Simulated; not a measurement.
We consider chalcopyrite AgAlS2, described by HSE06 (PAW).

Numerical settings: plane-wave cutoff 460 eV, 6×6×6 k mesh, Fermi–Dirac smearing 0.01 eV, no spin polarisation, scalar-relativistic PAW data made under PBE.

Cell (measured lattice):

```yaml
crystal:
  lattice:
    - [-2.86000, 2.86000, 5.06500]
    - [2.86000, -2.86000, 5.06500]
    - [2.86000, 2.86000, -5.06500]
  atoms:
    - { symbol: Al, position: [0.50000, 0.50000, 0.00000] }
    - { symbol: Al, position: [0.25000, 0.75000, 0.50000] }
    - { symbol: Ag, position: [0.00000, 0.00000, 0.00000] }
    - { symbol: Ag, position: [0.75000, 0.25000, 0.50000] }
    - { symbol: S, position: [0.87500, 0.83722, 0.46222] }
    - { symbol: S, position: [0.16278, 0.62500, 0.03778] }
    - { symbol: S, position: [0.37500, 0.41278, 0.53778] }
    - { symbol: S, position: [0.58722, 0.12500, 0.96222] }
```

Q: What does this level give for the band gap?

A: 
band gap: 3.12 eV (on the SCF k mesh)

Measured, for comparison: band gap 3.6 eV (temperature not stated, no zero-point or thermal correction, direct or pseudo-direct at Γ; as tabulated in Ghosh et al. (2024), arXiv:2401.16805).

Note: cell and atoms aren't relaxed at this level (largest force component 0.43 eV/Å, pressure 1.7 GPa).

Spin–orbit coupling is not included.

Static lattice: no zero-point or thermal effects.
